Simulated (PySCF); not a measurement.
**cis-3-hexene: NMR shifts, electronic excitations and K edges in gas and solvents**

Aim: compute the NMR shifts, electronic excitations and K edges of cis-3-hexene (`CC/C=C\CC`), and see what a dielectric continuum does where one was used.

Programs: PySCF 2.14.0, with density-fitted response routines of our own. Each step states its level of theory. These are calculated values for one molecule, in the gas phase or a continuum, unless marked as measured. Atoms count from 0, in the outputs and in this text.

**Measured values to compare with.**

Muller, Mokrushina, Arlt, J. Chem. Eng. Data 57 (2012) 1231, supporting information reports: dipole moment (phase not stated) 0.339 D.

The results are compared with them further down.

## Step 1: Starting geometry

18 atoms, charge 0, multiplicity 1; geometry from: GFN2-xTB. The atoms were then displaced at random by about 0.01 Å, so the start is not that level's minimum.

Bonds of the start (Å): C0–C1 1.52, C1–C2 1.49, C2–C3 1.37, C3–C4 1.49, C4–C5 1.52, C0–H6 1.07, C0–H7 1.11, C0–H8 1.08, C1–H9 1.09, C1–H10 1.09, C2–H11 1.08, C3–H12 1.06, C4–H13 1.09, C4–H14 1.10, C5–H15 1.08, C5–H16 1.10, C5–H17 1.08.

## Step 2: Relaxing the molecule at PBE0-D3(BJ)/def2-SVP

The job: settings as JSON, then the geometry in Å.

```
{"job": {"xc": "PBE0", "basis": "def2-SVP", "d3": "d3bj", "grid": 1, "shake": 0.01, "kind": "geom"}, "charge": 0, "multiplicity": 1}
C     -2.613080    -0.325570     0.168110
C     -1.433350     0.168640    -0.651500
C     -0.557920     1.049080     0.167010
C      0.684780     0.748390     0.668100
C      1.400430    -0.544780     0.489060
C      2.587030    -0.346560    -0.448070
H     -2.294580    -0.898950     1.011820
H     -3.181560     0.555550     0.537150
H     -3.297090    -0.900460    -0.431840
H     -0.885130    -0.694950    -1.014690
H     -1.791740     0.741640    -1.502530
H     -0.951020     2.027820     0.398770
H      1.153060     1.504160     1.239910
H      0.736680    -1.319960     0.120030
H      1.768580    -0.872560     1.476710
H      2.241640    -0.041890    -1.425290
H      3.260460     0.433560    -0.075240
H      3.145290    -1.271200    -0.533240
```

Started as:

```sh
> OMP_NUM_THREADS=1 python probes_run.py task.json out
```

The driver reads the jobs from task.json and runs them one after another.

The log of the run:

```text
step   0  E = -235.38911821  max force = 0.058439
step   1  E = -235.39520952  max force = 0.006417
step   2  E = -235.39545558  max force = 0.001712
step   3  E = -235.39525900  max force = 0.005689
step   4  E = -235.39560093  max force = 0.001821
step   5  E = -235.39556998  max force = 0.002949
step   6  E = -235.39561489  max force = 0.000911
step   7  E = -235.39562161  max force = 0.000147
optimisation converged
```

Wall time 50 s (1 thread of Arm Neoverse V2, shared host); peak memory 0.66 GiB.

Along the way: (the energy doesn't fall at every step)

| step | energy from step 0 (eV) | largest force component (eV/Å) |
| --- | --- | --- |
| 0 | 0.0000 | 3.0051 |
| 1 | -0.1658 | 0.3300 |
| 2 | -0.1724 | 0.0880 |
| 3 | -0.1671 | 0.2925 |
| 4 | -0.1764 | 0.0936 |
| 5 | -0.1756 | 0.1516 |
| 6 | -0.1768 | 0.0468 |
| 7 | -0.1770 | 0.0076 |

Close pairs (by a distance rule), those that changed most:

| bond | before (Å) | after (Å) | change (Å) |
| --- | --- | --- | --- |
| C3–H12 | 1.057 | 1.098 | +0.041 |
| C2–C3 | 1.373 | 1.339 | -0.034 |
| C0–H6 | 1.069 | 1.101 | +0.032 |
| C0–H8 | 1.076 | 1.101 | +0.025 |
| C5–H15 | 1.080 | 1.101 | +0.021 |
| C1–H10 | 1.087 | 1.105 | +0.018 |
| C2–H11 | 1.080 | 1.098 | +0.018 |
| C5–H17 | 1.083 | 1.101 | +0.017 |

The end geometry stands in the next job.

| at the end point | value |
| --- | --- |
| point group (found at 0.08 Å tolerance) | C2 |
| rotational constants (GHz, main isotopes) | 8.341, 1.538, 1.463 |
| dipole moment (D) | 0.25 |

## Step 3: Shielding tensors: PBE0/pcSseg-1 in chloroform

The job: settings as JSON, then the geometry in Å.

```
{"job": {"kind": "nmr", "xc": "PBE0", "basis": "pcSseg-1", "solvent": "chloroform", "pop": true}, "charge": 0, "multiplicity": 1}
C     -2.720725    -0.330075     0.341402
C     -1.512241     0.076682    -0.498083
C     -0.576147     0.984009     0.239024
C      0.687921     0.735340     0.604681
C      1.494063    -0.497660     0.334858
C      2.669043    -0.237093    -0.604608
H     -2.409499    -0.902735     1.228578
H     -3.274618     0.553207     0.697796
H     -3.420906    -0.951744    -0.237479
H     -0.984562    -0.822471    -0.852104
H     -1.866745     0.597503    -1.405777
H     -0.999984     1.955974     0.523432
H      1.220160     1.528576     1.145436
H      0.857842    -1.296389    -0.076871
H      1.881913    -0.883097     1.294885
H      2.316593     0.101225    -1.591199
H      3.332815     0.546860    -0.206179
H      3.274982    -1.144417    -0.751432
```

Method: GIAO PBE0/pcSseg-1 NMR shielding, non-relativistic, IEF-PCM chloroform.

The log of the run:

```text
coarse grid: 13960 points
cycle   1  E = -235.4392003836  dE =  3.383e-01  |g| = 3.966e-01  |ddm| = 3.508e+00
cycle   2  E = -235.4376382006  dE =  1.562e-03  |g| = 4.172e-01  |ddm| = 7.057e-01
cycle   3  E = -235.4843431948  dE = -4.670e-02  |g| = 2.200e-02  |ddm| = 3.549e-01
cycle   4  E = -235.4844255879  dE = -8.239e-05  |g| = 1.089e-02  |ddm| = 2.988e-02
cycle   5  E = -235.4844514197  dE = -2.583e-05  |g| = 3.429e-03  |ddm| = 1.109e-02
cycle   6  E = -235.4844542538  dE = -2.834e-06  |g| = 1.953e-04  |ddm| = 2.976e-03
final grid: 131712 points
cycle   7  E = -235.5212872861  dE = -3.253e-05  |g| = 8.134e-03  |ddm| = 2.488e-02
cycle   8  E = -235.5212841981  dE =  3.088e-06  |g| = 8.917e-03  |ddm| = 1.380e-02
cycle   9  E = -235.5213051003  dE = -2.090e-05  |g| = 3.174e-04  |ddm| = 7.104e-03
cycle  10  E = -235.5213051197  dE = -1.934e-08  |g| = 1.520e-04  |ddm| = 3.850e-04
cycle  11  E = -235.5213051250  dE = -5.369e-09  |g| = 3.894e-05  |ddm| = 1.424e-04
cycle  12  E = -235.5213051253  dE = -2.918e-10  |g| = 1.943e-05  |ddm| = 4.396e-05
converged SCF energy = -235.5213051253

GIAO shielding tensors (ppm)
atom      isotropic    diamagn.    paramagn.     s11        s22        s33       span
  0 C      168.411     245.966     -77.555    156.792    163.335    185.107     28.315
  1 C      161.147     247.792     -86.645    145.128    167.156    171.157     26.029
  2 C       44.685     257.585    -212.900    -69.675     57.618    146.113    215.789
  3 C       44.807     257.540    -212.733    -69.691     57.549    146.563    216.253
  4 C      161.120     247.812     -86.692    145.096    167.260    171.003     25.907
  5 C      168.356     246.040     -77.684    156.452    163.532    185.084     28.632
  6 H       30.536      29.653       0.883     26.324     29.329     35.955      9.631
  7 H       30.253      28.413       1.840     26.381     28.259     36.118      9.737
  8 H       30.098      27.605       2.493     25.870     27.272     37.152     11.282
  9 H       28.876      32.870      -3.993     24.119     29.066     33.445      9.326
 10 H       29.478      30.461      -0.983     24.847     28.019     35.569     10.722
 11 H       25.601      32.688      -7.087     23.259     25.146     28.396      5.137
 12 H       25.592      32.664      -7.073     23.242     25.166     28.367      5.126
 13 H       28.883      32.846      -3.963     24.170     29.067     33.412      9.243
 14 H       29.482      30.390      -0.909     24.893     27.970     35.582     10.689
 15 H       30.541      29.754       0.788     26.315     29.391     35.917      9.602
 16 H       30.253      28.443       1.810     26.390     28.249     36.121      9.731
 17 H       30.098      27.633       2.465     25.879     27.251     37.163     11.284
```

Wall time 15 s (1 thread of Arm Neoverse V2, shared host); peak memory 0.9 GiB.

The references, computed at this level on geometries of the same kind, shield at (ppm): ¹H TMS 31.25, ¹³C TMS 185.2. Their shielding less the atom's gives the shift. The references are single molecules in the same continuum. Atoms listed in one row are averaged.

| atoms | environment | σ (ppm) | δ (ppm) |
| --- | --- | --- | --- |
| C2, C3 | alkene CH | 44.7 | 140.4 |
| C1, C4 | allylic sp3 CH2 | 161.1 | 24.0 |
| C0, C5 | methyl carbon | 168.4 | 16.8 |
| H11, H12 | hydrogen on an alkene CH | 25.60 | 5.65 |
| H9, H10, H13, H14 | hydrogen on an allylic sp3 CH2 | 29.18 | 2.07 |
| H6, H7, H8, H15, H16, H17 | hydrogen on a methyl carbon | 30.30 | 0.95 |

Charges from the same density, by scheme (e):

| atoms | Mulliken | IAO | Hirshfeld | ESP fit |
| --- | --- | --- | --- | --- |
| C0, C5 | -0.30 | -0.41 | -0.12 | -0.40 |
| C1, C4 | -0.23 | -0.25 | -0.07 | 0.27 |
| C2, C3 | -0.19 | -0.16 | -0.05 | -0.33 |

Mayer bond orders: C0–C1 1.04, C1–C2 1.03, C2–C3 1.95, C3–C4 1.03, C4–C5 1.04.

## Step 4: Shielding tensors: PBE0/pcSseg-1 in methanol

Settings changed since step 3:

```diff
@@ -1,2 +1,2 @@
-{"job": {"kind": "nmr", "xc": "PBE0", "basis": "pcSseg-1", "solvent": "chloroform", "pop": true}, "charge": 0, "multiplicity": 1}
+{"job": {"kind": "nmr", "xc": "PBE0", "basis": "pcSseg-1", "solvent": "methanol", "pop": false}, "charge": 0, "multiplicity": 1}
 C     -2.720725    -0.330075     0.341402
```

Method: GIAO PBE0/pcSseg-1 NMR shielding, non-relativistic, IEF-PCM methanol.

The log of the run:

```text
coarse grid: 13960 points
cycle   1  E = -235.4404689266  dE =  3.371e-01  |g| = 3.942e-01  |ddm| = 3.508e+00
cycle   2  E = -235.4398702030  dE =  5.987e-04  |g| = 4.105e-01  |ddm| = 6.916e-01
cycle   3  E = -235.4850519985  dE = -4.518e-02  |g| = 2.183e-02  |ddm| = 3.443e-01
cycle   4  E = -235.4851318278  dE = -7.983e-05  |g| = 1.114e-02  |ddm| = 2.933e-02
cycle   5  E = -235.4851594744  dE = -2.765e-05  |g| = 3.318e-03  |ddm| = 1.102e-02
cycle   6  E = -235.4851621506  dE = -2.676e-06  |g| = 1.844e-04  |ddm| = 2.897e-03
final grid: 131712 points
cycle   7  E = -235.5219910679  dE = -3.275e-05  |g| = 8.096e-03  |ddm| = 2.492e-02
cycle   8  E = -235.5219883976  dE =  2.670e-06  |g| = 8.798e-03  |ddm| = 1.357e-02
cycle   9  E = -235.5220087303  dE = -2.033e-05  |g| = 3.239e-04  |ddm| = 6.920e-03
cycle  10  E = -235.5220087508  dE = -2.055e-08  |g| = 1.531e-04  |ddm| = 3.840e-04
cycle  11  E = -235.5220087563  dE = -5.502e-09  |g| = 3.752e-05  |ddm| = 1.403e-04
cycle  12  E = -235.5220087566  dE = -2.691e-10  |g| = 1.886e-05  |ddm| = 4.192e-05
converged SCF energy = -235.5220087566

GIAO shielding tensors (ppm)
atom      isotropic    diamagn.    paramagn.     s11        s22        s33       span
  0 C      168.583     246.074     -77.490    156.881    163.499    185.370     28.489
  1 C      161.308     247.883     -86.575    145.173    167.416    171.336     26.163
  2 C       44.512     257.706    -213.193    -70.025     57.236    146.326    216.350
  3 C       44.640     257.661    -213.022    -70.033     57.179    146.773    216.805
  4 C      161.284     247.904     -86.620    145.144    167.523    171.186     26.042
  5 C      168.525     246.148     -77.623    156.529    163.700    185.346     28.817
  6 H       30.560      29.684       0.876     26.341     29.352     35.988      9.646
  7 H       30.234      28.405       1.828     26.353     28.234     36.114      9.762
  8 H       30.069      27.581       2.488     25.832     27.230     37.147     11.315
  9 H       28.840      32.817      -3.977     24.071     29.030     33.419      9.348
 10 H       29.463      30.437      -0.974     24.822     27.996     35.572     10.750
 11 H       25.562      32.706      -7.144     23.224     25.118     28.344      5.121
 12 H       25.553      32.682      -7.129     23.207     25.137     28.316      5.109
 13 H       28.847      32.794      -3.947     24.123     29.030     33.387      9.264
 14 H       29.467      30.366      -0.899     24.868     27.947     35.585     10.717
 15 H       30.566      29.785       0.781     26.333     29.415     35.949      9.616
 16 H       30.234      28.436       1.799     26.362     28.225     36.117      9.755
 17 H       30.069      27.609       2.459     25.840     27.208     37.157     11.317
```

Run time: 14 s. Hardware: 1 thread of Arm Neoverse V2, shared host; peak memory 0.9 GiB.

In short: δ C2 140.9, C1 24.2, C0 16.9, H11 5.68, H9 2.09 ppm (means over like atoms).

(Continued in part 2 of 2.)
